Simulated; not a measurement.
Question: Ga2O3 in space group C2/m (No. 12; Pearson symbol mS20) is relaxed with PBE in a plane-wave PAW code. What lattice parameters of the conventional cell result?

Answer: a = 12.455 Å, b = 3.083 Å, c = 5.877 Å, β = 103.7°.

Question: Give the free coordinates with the occupied sites.

Answer: In one choice of origin and axes:

```json
[
 {"atom": "Ga", "site": "4i", "symmetry": "m", "x": "0.1585", "y": "0.5000", "z": "0.3142"},
 {"atom": "Ga", "site": "4i", "symmetry": "m", "x": "0.0899", "y": "0.0000", "z": "0.7947"},
 {"atom": "O", "site": "4i", "symmetry": "m", "x": "0.4960", "y": "0.0000", "z": "0.2567"},
 {"atom": "O", "site": "4i", "symmetry": "m", "x": "0.1737", "y": "0.0000", "z": "0.5643"},
 {"atom": "O", "site": "4i", "symmetry": "m", "x": "0.1635", "y": "0.0000", "z": "0.1092"}
]
```

Question: Is it a metal or does it have a gap at this level?

Answer: A gap of 2.01 eV.

Measured, for comparison: gap (eV) 4.85 [ARPES, indirect, as cited; room temperature; as given in Kelsey A. Mengle, Guangsha Shi, Dylan Bayerl et al., Applied Physics Letters (2016), arXiv:1902.02681] against 2.01 (no spin–orbit coupling). The calculation is for a static lattice.

The cell was relaxed with PBE under the symmetry of its start. Spin–orbit coupling is left out wherever it is not named.

Potentials: the earlier of the program's two PAW sets.
